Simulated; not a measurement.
Consider the following.

Mg2Sn (fluorite or antifluorite type, Fm-3m), a = b = c = 6.7459 Å, α = β = γ = 90.00°; the cell used has 3 atoms.

This is the PBEsol-relaxed structure.

All from plane-wave PAW PBEsol, unless another level is named. Give the Hill bulk and shear moduli.

43.5 and 27.8 GPa.

Next, the elastic constants (relaxed ions, GPa)?

C11 = 75.2, C12 = 27.6, C44 = 30.9.

The cell was relaxed with PBEsol under the symmetry of its start. The measured gap is 0.36 eV (indirect, Γ–X; temperature not stated; as given in Byungki Ryu, Sungjin Park, Eun-Ae Choi et al., Journal of the Korean Physical Society (2019), arXiv:1905.06140), which this level misses. As this level gives no gap, shear constants depend on the k-mesh and smearing (Fermi–Dirac, 0.1 eV here). Spin–orbit coupling is left out wherever it is not named.

Potentials: the later of the program's two PAW sets.
